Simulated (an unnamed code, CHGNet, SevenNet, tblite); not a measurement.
## How well does each level of theory give the elastic constant C11 of rock-salt PbTe?

Reference value: 105 GPa (measured, temperature not stated, not corrected to a static lattice; as tabulated in Oses et al. (2018), arXiv:1811.08464).

| level (code) | value (GPa) | cell (Å³/atom) | difference (%) |
|---|---|---|---|
| GFN1-xTB (tblite) | 311 | 30.47 | +196 |
| GFN2-xTB (tblite) | 226 | 31.02 | +115 |
| CHGNet-r²SCAN (CHGNet) | 33.6 | 34.99 | -68 |
| SevenNet-l3i5 (SevenNet) | 99.6 | 35.41 | -5.1 |
| LDA (unnamed code) | 137 | 32.46 | +30 |
| PBE (unnamed code) | 104 | 35.44 | -1.0 |
| PBEsol (unnamed code) | 126 | 33.43 | +20 |
| r²SCAN (unnamed code) | 114 | 34.88 | +8.6 |

The reference's temperature isn't stated, so close values are not ranked against it. Off by more than 25 % (a bound picked here): GFN1-xTB (+196 %), GFN2-xTB (+115 %), CHGNet-r²SCAN (-68 %), LDA (+30 %).

The reference has no zero-point or thermal correction, while the calculations are for a static lattice, so the differences are not the levels' errors alone. A static lattice is as a rule stiffer than a warm one, by over a tenth in soft solids.  Density-functional levels without +SOC have no spin–orbit coupling. GFN1-xTB, GFN2-xTB: the method was fitted mainly to molecules. GFN1-xTB, GFN2-xTB: the run uses a supercell at the zone centre in place of a k mesh. Each level is taken at its own relaxed cell. Cutoffs differ between the levels. The unnamed code's density-functional and Hartree–Fock values are scalar-relativistic unless marked +SOC, with PAW data made under PBE.

Machine-learned potentials (CHGNet-r²SCAN, SevenNet-l3i5) are trained on DFT data, which may include these solids.

Differences are worked out from the printed values.

The unnamed code is a first-principles code.
